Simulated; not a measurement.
Enthalpy of formation of some rock-salt solids

Method: LC-ωPBE in the unnamed code (PAW). References are measured values at room or unstated temperature, uncorrected unless marked, so that the deviations hold thermal and zero-point effects besides the level's error.

Values in eV/atom.

```tsv
solid	reference	LC-ωPBE	deviation (eV/atom)
rock-salt PbTe	-0.366	-0.629	-0.263
rock-salt ZrC	-1.019	-1.215	-0.196
rock-salt TiC	-0.956	-1.200	-0.244
rock-salt KI	-1.699	-1.847	-0.148
rock-salt SnTe (cubic form, which distorts at low temperature)	-0.315	-0.327	-0.012
rock-salt NaI	-1.492	-1.627	-0.135
rock-salt HfC	-1.171	-1.250	-0.079
```

Over these 7 solids the mean deviation is -0.154 eV/atom, the mean absolute deviation 0.154 eV/atom (median 0.148 eV/atom), and the worst case rock-salt PbTe at -0.263 eV/atom; the value is below the reference in 7 of 7 cases.

Spin–orbit coupling is left out, also for the solids with elements from indium on (rock-salt PbTe, rock-salt KI, rock-salt SnTe, rock-salt NaI, rock-salt HfC); its size isn't shown.

Exact exchange on metals is sensitive to the k mesh. The fit for fcc lead, on a 12×12×12 mesh, gives a pressure derivative of the bulk modulus of about 26, far above what is usual for a metal. The PbTe value, the worst case here, may thus hold a numerical error of unknown size and shouldn't be read as the level's own miss. Formation is from the elements' reference phases, gases as molecules.

Differences are worked out from the printed values.

Each level is taken at its own relaxed cell. Caveats: symmetry holds this phase in the static calculation, where it need not be a minimum (rock-salt SnTe). The unnamed code's density-functional and Hartree–Fock values are scalar-relativistic unless marked +SOC, with PAW data made under PBE.

The unnamed code's runs of these crystals have no spin polarisation.

Not in this set, of the rock-salt solids with a reference value in our tables and a result at some level: 32 for no value at LC-ωPBE (not run, a failed fit, an unstable or unbound cell, or a value held back for tests); 12 for a reference of another kind, counted apart. These can be a level's best or worst cases. At least 9 more with a reference value are held back for tests. Solids without a released value at any level aren't counted. Sums of energies from LAMMPS, tight-binding programs and other DFT programs aren't taken. Layered and molecular crystals are counted apart.

References as tabulated in Wang et al. (2021), doi:10.1038/s41598-021-94550-5; the CRC Handbook; NASA TM-4513.

The unnamed code is a first-principles code.
